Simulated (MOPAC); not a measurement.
Input file for MOPAC: PM3 on C4H4 (a complex), monomers drawn apart or pushed together.

```
PM3 1SCF PRECISE CHARGE=0 THREADS=1
C4H4

C      0.73750248 1    -0.13074485 1    -0.66725467 1
C     -0.43466452 1     0.09780457 1    -0.75002764 1
H      1.77855594 1    -0.33368749 1    -0.59542961 1
H     -1.47549234 1     0.30065028 1    -0.82532973 1
C     -0.13812820 1     0.01409487 1     3.42186095 1
C     -0.22310824 1     0.02264100 1     4.61631850 1
H     -0.06275692 1     0.00636791 1     2.35934617 1
H     -0.29844610 1     0.02991621 1     5.67618901 1
```

Output:

```
*******************************************************************************
 **                                                                           **
 **                              MOPAC v23.2.5                                **
 **                                                                           **
 *******************************************************************************
 ** MOPAC's Digital Object Identifier: https://doi.org/10.5281/zenodo.6511958 **
 **                                                                           **
 ** Please cite the open-source release paper for use of this MOPAC version:  **
 ** J. E. Moussa and J. J. P. Stewart (2026)                                  **
 ** MOPAC: An open-source semiempirical molecular orbital program             **
 ** J. Open Source Softw., 11(119), 8025, https://doi.org/10.21105/joss.08025 **
 *******************************************************************************

                              PM3 CALCULATION RESULTS

 *******************************************************************************
 *  PM3        - The PM3 Hamiltonian to be used
 *
 *
 *
 *                 CHARGE ON SYSTEM = 0
 *
 *
 *
 *  PRECISE    - TIGHTER CRITERIA TO BE USED
 *  1SCF       - DO 1 SCF AND THEN STOP
 *  THREADS=1  - MULTI-THREADING NOT USED
 *  T=         - A TIME OF 172800.0 SECONDS REQUESTED
 *  DUMP=N     - RESTART FILE WRITTEN EVERY 7200.0 SECONDS REQUESTED
 *******************************************************************************
PM3 1SCF PRECISE CHARGE=0 THREADS=1
 C4H4

   ATOM   CHEMICAL          X               Y               Z
  NUMBER   SYMBOL      (ANGSTROMS)     (ANGSTROMS)     (ANGSTROMS)

     1       C          0.73750248  *  -0.13074485  *  -0.66725467  *
     2       C         -0.43466452  *   0.09780457  *  -0.75002764  *
     3       H          1.77855594  *  -0.33368749  *  -0.59542961  *
     4       H         -1.47549234  *   0.30065028  *  -0.82532973  *
     5       C         -0.13812820  *   0.01409487  *   3.42186095  *
     6       C         -0.22310824  *   0.02264100  *   4.61631850  *
     7       H         -0.06275692  *   0.00636791  *   2.35934617  *
     8       H         -0.29844610  *   0.02991621  *   5.67618901  *



          CARTESIAN COORDINATES

    NO.       ATOM           X           Y           Z

     1         C          0.7375     -0.1307     -0.6673
     2         C         -0.4347      0.0978     -0.7500
     3         H          1.7786     -0.3337     -0.5954
     4         H         -1.4755      0.3007     -0.8253
     5         C         -0.1381      0.0141      3.4219
     6         C         -0.2231      0.0226      4.6163
     7         H         -0.0628      0.0064      2.3593
     8         H         -0.2984      0.0299      5.6762

  H: (PM3): J. J. P. STEWART, J. COMP. CHEM. 10, 209 (1989).
  C: (PM3): J. J. P. STEWART, J. COMP. CHEM. 10, 209 (1989).

           Empirical Formula: C4 H4  =     8 atoms



      MOLECULAR POINT GROUP   :   C2v


      RHF CALCULATION, NO. OF DOUBLY OCCUPIED LEVELS = 10


 -------------------------------------------------------------------------------
 PM3 1SCF PRECISE CHARGE=0 THREADS=1
 C4H4



     1SCF WAS SPECIFIED, SO BFGS WAS NOT USED
     SCF FIELD WAS ACHIEVED


                              PM3 CALCULATION
                                                       MOPAC v23.2.5 Linux




          FINAL HEAT OF FORMATION =        101.11297 KCAL/MOL =     423.05668 KJ/MOL


          COSMO AREA              =        126.89 SQUARE ANGSTROMS
          COSMO VOLUME            =        103.61 CUBIC ANGSTROMS

          IONIZATION POTENTIAL    =         11.504708 EV
          HOMO LUMO ENERGIES (EV) =        -11.505  1.846
          NO. OF FILLED LEVELS    =         10
          MOLECULAR WEIGHT        =         52.0756         POINT GROUP:  C2v

          MOLECULAR DIMENSIONS (Angstroms)

            Atom       Atom       Distance
            H     8    H     3     6.61660
            H     4    H     3     3.21576
            H     7    H     8     0.00094


          SCF CALCULATIONS        =          1





   ATOM   CHEMICAL          X               Y               Z
  NUMBER   SYMBOL      (ANGSTROMS)     (ANGSTROMS)     (ANGSTROMS)

     1       C          0.73750248  *  -0.13074485  *  -0.66725467  *
     2       C         -0.43466452  *   0.09780457  *  -0.75002764  *
     3       H          1.77855594  *  -0.33368749  *  -0.59542961  *
     4       H         -1.47549234  *   0.30065028  *  -0.82532973  *
     5       C         -0.13812820  *   0.01409487  *   3.42186095  *
     6       C         -0.22310824  *   0.02264100  *   4.61631850  *
     7       H         -0.06275692  *   0.00636791  *   2.35934617  *
     8       H         -0.29844610  *   0.02991621  *   5.67618901  *

                             CARTESIAN COORDINATES

   1    C        0.737502480    -0.130744850    -0.667254670
   2    C       -0.434664520     0.097804570    -0.750027640
   3    H        1.778555940    -0.333687490    -0.595429610
   4    H       -1.475492340     0.300650280    -0.825329730
   5    C       -0.138128200     0.014094870     3.421860950
   6    C       -0.223108240     0.022641000     4.616318500
   7    H       -0.062756920     0.006367910     2.359346170
   8    H       -0.298446100     0.029916210     5.676189010


           Empirical Formula: C4 H4  =     8 atoms



      MOLECULAR POINT GROUP   :   C2v


                  EIGENVALUES
 -31.58569 -31.20591 -19.67976 -19.52347 -16.67119 -16.45917 -11.66587 -11.66012
 -11.50596 -11.50471   1.84639   1.85864   2.00742   2.00866   2.75197   2.90393
   4.08634   4.23404   6.45750   6.61605


              NET ATOMIC CHARGES AND DIPOLE CONTRIBUTIONS

  ATOM NO.   TYPE          CHARGE      No. of ELECS.   s-Pop       p-Pop
    1          C          -0.194757        4.1948     1.22493     2.96983
    2          C          -0.194765        4.1948     1.22493     2.96984
    3          H           0.195365        0.8046     0.80464
    4          H           0.195368        0.8046     0.80463
    5          C          -0.195102        4.1951     1.22698     2.96812
    6          C          -0.197529        4.1975     1.22445     2.97308
    7          H           0.197837        0.8022     0.80216
    8          H           0.193583        0.8064     0.80642
 DIPOLE           X         Y         Z       TOTAL
 POINT-CHG.     0.005    -0.001    -0.074     0.074
 HYBRID        -0.000    -0.000     0.005     0.006
 SUM            0.005    -0.001    -0.069     0.069


          ATOMIC ORBITAL ELECTRON POPULATIONS

     Atom    s        px        py        pz
    1  C   1.22493   0.97131   0.99891   0.99961
    2  C   1.22493   0.97164   0.99892   0.99928
    3  H   0.80464
    4  H   0.80463
    5  C   1.22698   0.99831   0.99829   0.97153
    6  C   1.22445   1.00139   1.00171   0.96997
    7  H   0.80216
    8  H   0.80642

 **********************
 *                    *
 * JOB ENDED NORMALLY *
 *                    *
 **********************




 == MOPAC DONE ==
```

The run finished.

Cost: about 0.03 core-seconds (a rough figure).
